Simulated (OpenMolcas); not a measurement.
# BPBE/ANO-RCC-VDZP (DKH2) run of AlCl (SMILES [Al][Cl]), part 2 of 2

OpenMolcas 26.06. The steps go on from the part before.

### 3 The distorted shape

job.input

```
&GATEWAY
 Coord
 2
 angstrom
 Al       0.000000       0.000000      -1.065087
 Cl       0.000000       0.000000       2.130113
 Basis
 ANO-RCC-VDZP
 Group
 NoSym

&SEWARD
 Relativistic
 R02O02
 Expert

&SCF
 KSDFT
 BPBE
 PrOrbitals
 0

&ALASKA
```

Run with:

```
$ export MOLCAS_MEM=1860
$ pymolcas job.input > job.log
```

The program printed:

```text
--- Start Module: gateway ---

                                              &GATEWAY

                       available to each process: 1.9 GB of memory, 1 thread

++    Symmetry information:
      ---------------------

                    Character Table for C1

                             E
                    a        1  x, y, xy, Rz, z, xz, Ry, yz, Rx, I
--

++    Basis set information:
      ----------------------

      Basis set label: AL.ANO-RCC...4S3P1D.

      Electronic valence basis set:
      ------------------
      Associated Effective Charge  13.000000 au
      Associated Actual Charge     13.000000 au
      Nuclear Model: Point charge

      Shell  nPrim  nBasis  Cartesian Spherical Contaminant
         s      17       4        X
         p      12       3        X
         d       5       1                 X

      Basis set label: CL.ANO-RCC...4S3P1D.

      Electronic valence basis set:
      ------------------
      Associated Effective Charge  17.000000 au
      Associated Actual Charge     17.000000 au
      Nuclear Model: Point charge

      Shell  nPrim  nBasis  Cartesian Spherical Contaminant
         s      17       4        X
         p      12       3        X
         d       5       1                 X
--

++    Molecular structure info:
      -------------------------

                    ************************************************
                    **** Cartesian Coordinates / bohr, angstrom ****
                    ************************************************

     Center  Label                x              y              z                     x              y              z
        1      AL1              0.000000       0.000000      -2.012723              0.000000       0.000000      -1.065087
        2      CL2              0.000000       0.000000       4.025330              0.000000       0.000000       2.130113
--

            Nuclear Potential Energy             36.60120291 au

--- Stop Module: gateway /rc=_RC_ALL_IS_WELL_ ---

--- Start Module: seward ---

                                              &SEWARD

                       available to each process: 1.9 GB of memory, 1 thread

 ###############################################################################
 ###    WARNING:  EXPERT option is ON!                                       ###
 ###############################################################################
               SEWARD will generate:
                  Multipole Moment integrals up to order  2
                  Kinetic Energy integrals
                  Nuclear Attraction integrals (point charge)
                  One-Electron Hamiltonian integrals
                  Velocity integrals
                  Relativistic Douglas-Kroll-Hess integrals:
                    - Parametrization         : OPT
                    - DKH order of Hamiltonian: 2
                    - DKH order of Properties : 2
                         - multipole moment operators
                         - electric potential operators
                         - contact operators
                  Orbital angular momentum around (  0.0000   0.0000   1.3955 )
                  Velocity quadrupole around (  0.0000   0.0000   1.3955 )
                  Atomic mean-field integrals
                  Two-Electron Repulsion integrals

                   Integrals are discarded if absolute value <: 1.00E-14
                   Integral cutoff threshold is set to       <: 1.00E-16

            Nuclear Potential Energy             36.60120291 au

      Basis set specifications :
      Symmetry species         a
      Basis functions           36

--- Stop Module: seward /rc=_RC_ALL_IS_WELL_ ---
--- Module seward spent 1 second ---

--- Start Module: scf ---

                                                &SCF

                       available to each process: 1.9 GB of memory, 1 thread

 ###############################################################################
 ###     Minimized-density-differences option turned off!                    ###
 ###############################################################################
++    Input section:
      --------------

      Header of the integral files:

      Cartesian coordinates in angstrom:
      -----------------------------------------------------
      No.  Label        X            Y            Z
      -----------------------------------------------------
       1   AL1        0.00000000   0.00000000  -1.06508700
       2   CL2        0.00000000   0.00000000   2.13011300
      -----------------------------------------------------
      Nuclear repulsion energy =   36.60120291
--

++    Orbital specifications:
      -----------------------

      Symmetry species               1
                                     a
      Frozen orbitals                0
      Occupied orbitals             15
      Secondary orbitals            21
      Deleted orbitals               0
      Total number of orbitals      36
      Number of basis functions     36
--

      Molecular charge                           0.000

      Numerical integration parameters
      --------------------------------
      Radial quadrature type:                         MHL
      Size of radial grid:                            75
      Lebedev angular grid:                           29
      Angular grid pruned with the crowding factor:  3.00E+00
                                 and fading factor:  6.00E+00
      Screening threshold for integral computation:   1.00E-11
      Radial quadrature accuracy:                     1.00E-25
      Maximum batch size:                             128
      AO values are stored on disk
      The same grid will be used for all iterations.

      DFT functional specifications
      -----------------------------
      Using Libxc version: 6.2.2
      Please cite the following reference:
      S. Lehtola, C. Steigemann, M. J.T. Oliveira, and M. A.L. Marques.,  SoftwareX 7, 1–5 (2018) doi:10.1016/j.softx.2017.11.002

      * Becke 88
        - A. D. Becke.,  Phys. Rev. A 38, 3098 (1988) doi:10.1103/PhysRevA.38.3098
      * Perdew, Burke & Ernzerhof
        - J. P. Perdew, K. Burke, and M. Ernzerhof.,  Phys. Rev. Lett. 77, 3865 (1996) doi:10.1103/PhysRevLett.77.3865
        - J. P. Perdew, K. Burke, and M. Ernzerhof.,  Phys. Rev. Lett. 78, 1396 (1997) doi:10.1103/PhysRevLett.78.1396

++    Optimization specifications:
      ----------------------------

      SCF Algorithm: Conventional
      D(i)-D(i-1) density differences are used
      Number of density matrices in core                 5
      Maximum number of NDDO SCF iterations            400
      Maximum number of HF SCF iterations              400
      Threshold for SCF energy change             1.00E-09
      Threshold for density matrix                1.00E-04
      Threshold for Fock matrix                   1.50E-04
      Threshold for linear dependence             1.00E-09
      Threshold at which DIIS is turned on        1.50E-01
      Maximum depth in the DIIS procedure                5
      Maximum depth in the BFGS Hessian update          30
      Threshold at which QNR/C2DIIS is turned on  7.50E-02
      Threshold for Norm(delta) (QNR/C2DIIS)      1.00E-03
      All orbitals punched on: SCFORB
--

      Input vectors read from INPORB
      Orbital file label: *Guess orbitals

++ Convergence information
                                   BPBE       iterations: Energy and convergence statistics

Iter     Tot. BPBE       One-elec.       Two-elec.     Energy      Max Dij or  Max Fij      DNorm      TNorm      AccCon     Time
         Energy          Energy          Energy        Change      Delta Norm                                                in Sec.
   1  -704.356727491 -1098.567990779   357.610060380   0.00E+00    9.07E-01*   8.29E-02*    7.75E+00   1.14E+02   None         0.
   2  -698.137954647 -1070.499663840   335.760506286   6.22E+00*   8.00E-01*   3.75E-02*    4.78E+00   1.09E+02   EDIIS        0.
   3  -703.298061027 -1083.867588976   343.968325041  -5.16E+00*   4.00E-01*   1.77E-02*    3.21E+00   1.11E+02   EDIIS        0.
   4  -704.385767146 -1093.165200018   352.178229965  -1.09E+00*   8.49E-02*   1.92E-02*    1.11E+00   1.13E+02   EDIIS        0.
   5  -704.412895239 -1096.610283943   355.596185796  -2.71E-02*   5.65E-02*   8.05E-03*    3.64E-01   1.13E+02   c2DIIS       0.
   6  -704.419377854 -1095.293564278   354.272983517  -6.48E-03*   1.03E-01*   8.77E-03*    1.60E-01   1.13E+02   QNRc2DIIS    0.
   7  -704.413966052 -1096.564777179   355.549608220   5.41E-03*   6.91E-02*   2.49E-02*    3.84E-01   1.13E+02   QNRc2DIIS    0.
   8  -704.419680587 -1095.576007363   354.555123868  -5.71E-03*   5.63E-02*   1.81E-03*    2.54E-01   1.13E+02   QNRc2DIIS    0.
   9  -704.419705892 -1095.429400755   354.408491956  -2.53E-05*   2.51E-02*   5.82E-03*    2.23E-01   1.13E+02   QNRc2DIIS    0.
  10  -704.419775556 -1095.788124365   354.767145902  -6.97E-05*   1.82E-02*   4.36E-03*    9.13E-02   1.13E+02   QNRc2DIIS    0.
  11  -704.419991329 -1095.585004065   354.563809829  -2.16E-04*   1.64E-03*   3.04E-04*    7.00E-02   1.13E+02   QNRc2DIIS    0.
  12  -704.419993019 -1095.591449460   354.570253533  -1.69E-06*   3.16E-04    4.80E-05     6.90E-03   1.13E+02   QNRc2DIIS    0.
  13  -704.419993070 -1095.589393478   354.568197500  -5.08E-08*   5.36E-05    9.84E-06     1.25E-03   1.13E+02   QNRc2DIIS    0.
  14  -704.419993071 -1095.589116742   354.567920763  -1.51E-09*   1.19E-05    1.62E-06     2.14E-04   1.13E+02   QNRc2DIIS    0.
  15  -704.419993071 -1095.589127836   354.567931857  -5.07E-11    1.41E-06    7.03E-07     4.80E-05   1.13E+02   QNRc2DIIS    0.

       Convergence after  15 Iterations
--

 *****************************************************************************************************************************
 *                                             SCF/KS-DFT Program, Final results                                             *
 *                                                       Final Results                                                       *
 *****************************************************************************************************************************

::    Total KS-DFT energy                            -704.4199930714
      One-electron energy                           -1095.5891278360
      Two-electron energy                             354.5679318571
      Nuclear repulsion energy                         36.6012029076
      Kinetic energy (interpolated)                   714.1489888138
      Virial theorem                                    0.9863767983
      Total spin, S(S+1)                                0.0000000000
      Total spin, S                                     0.0000000000
      Max non-diagonal density matrix element           0.0000011010
      Max non-diagonal Fock matrix element              0.0000003303

      No orbitals printed

++    Molecular charges:
      ------------------

      Mulliken charges per centre
      ---------------------------

                AL1     CL2
      Total   12.4505 17.5495

      N-E      0.5495 -0.5495

      Total electronic charge=   30.000000

      Total            charge=   -0.000000
--

++    Static properties:
      ------------------

      LoProp Charges per center

                   AL1      CL2
      Nuclear     13.0000  17.0000
      Electronic -12.4703 -17.5297

      Total        0.5297  -0.5297
--

++    Natural Bond Order analysis
      ---------------------------
      Based on LoProp computed density
      -------------------------------------------------------------------------------------
      Atom A       Atom B       Bond Order
      -------------------------------------------------------------------------------------
      NBO located      1.000 non-bonded electrons on atom AL1
      NBO located      1.000 non-bonded electrons on atom AL1
      NBO located      1.000 non-bonded electrons on atom AL1
      NBO located      1.000 non-bonded electrons on atom AL1
      NBO located      1.000 non-bonded electrons on atom AL1
      NBO located      1.010 non-bonded electrons on atom CL2
      NBO located      1.001 non-bonded electrons on atom CL2
      NBO located      1.000 non-bonded electrons on atom CL2
      NBO located      1.000 non-bonded electrons on atom CL2
      NBO located      0.986 non-bonded electrons on atom CL2
      NBO located      0.986 non-bonded electrons on atom CL2
      NBO located      1.000 non-bonded electrons on atom CL2
      NBO located      1.000 non-bonded electrons on atom CL2
      The remaining    2.172 electrons are to be considered as diffuse
--

++    Molecular properties:
      ---------------------

      Charge (e):
                      =   -0.0000
      Dipole Moment (debye):
      Origin of the operator (angstrom)=    0.0000    0.0000    0.7385
                   X=  5.1688E-13               Y= -1.5240E-13               Z= -7.6823E+00           Total=  7.6823E+00
      Quadrupole Moment (debye*angstrom):
      Origin of the operator (angstrom)=    0.0000    0.0000    0.7385
                  XX= -2.4495E+01              XY= -3.8060E-13              XZ= -1.5728E-12              YY= -2.4495E+01
                  YZ=  1.8631E-13              ZZ= -2.2140E+01
      In traceless form (debye*angstrom)
                  XX= -1.1773E+00              XY= -5.7090E-13              XZ= -2.3592E-12              YY= -1.1773E+00
                  YZ=  2.7947E-13              ZZ=  2.3547E+00
--

--- Stop Module: scf /rc=_RC_ALL_IS_WELL_ ---
--- Module scf spent 1 second ---

--- Start Module: alaska ---

                                              &ALASKA

                       available to each process: 1.9 GB of memory, 1 thread

                     Threshold for contributions to the gradient: 1.000E-07

                    ********************************************
                    * Symmetry Adapted Cartesian Displacements *
                    ********************************************

           Irreducible representation : a
           Basis function(s) of irrep: x, y, xy, Rz, z, xz, Ry, yz, Rx, I

 Basis Label        Type   Center Phase
   1   AL1          x         1     1
   2   AL1          y         1     1
   3   AL1          z         1     1
   4   CL2          x         2     1
   5   CL2          y         2     1
   6   CL2          z         2     1

                     No automatic utilization of translational and rotational invariance of the energy is employed.

 Rotational correction to the DFT gradient is turned off due to close-to-degeneracy problems!

 DFT contribution computed for a moving grid.

 Conventional ERI gradients!

 **************************************************
 *              Molecular gradients               *
 **************************************************

  Irreducible representation: a
 ------------------------------------------------------------------------------------------
                              X                       Y                       Z
 ------------------------------------------------------------------------------------------
  AL1               9.41933020928561E-17    2.70189574931897E-15   -3.67827132545049E-02
  CL2              -9.40575650631091E-17   -2.70211237799523E-15    3.67827132545031E-02
 ------------------------------------------------------------------------------------------

--- Stop Module: alaska /rc=_RC_ALL_IS_WELL_ ---
--- Module alaska spent 2 seconds ---

.##################.
.# Happy landing! #.
.##################.

    Timing: Wall=5.97 User=5.13 System=0.84
```

Run time: 6.3 s. Hardware: 1 thread of Arm Neoverse V1, shared host; peak memory 0.38 GiB.

### 4 Summary of results

This closing draws on all 2 parts.

At BPBE/ANO-RCC-VDZP (DKH2):

```
                                                           quantity          value
                                          first shape: total energy  -704.48308 Eh
                                         first shape: dipole moment         1.34 D
                                           first shape: HOMO energy       -6.09 eV
                                           first shape: LUMO energy       -2.34 eV
                                         first shape: HOMO–LUMO gap        3.74 eV
                              first shape: largest force on an atom     0.813 eV/Å
                                      distorted shape: total energy  -704.41999 Eh
                                     distorted shape: dipole moment         7.68 D
                                       distorted shape: HOMO energy       -5.53 eV
                                       distorted shape: LUMO energy       -3.72 eV
                                     distorted shape: HOMO–LUMO gap        1.81 eV
                          distorted shape: largest force on an atom     1.891 eV/Å
energy change with the Al1–Cl2 bond stretched from 2.130 to 3.195 Å       1.717 eV
```

In words: With the Al1–Cl2 bond stretched from 2.130 to 3.195 Å the energy rises by 1.72 eV (40 kcal/mol). The first shape isn't relaxed at this level, so the change isn't measured from a minimum. The largest force (first shape) is 0.81 eV/Å: the shape isn't a stationary point for this species at this level.
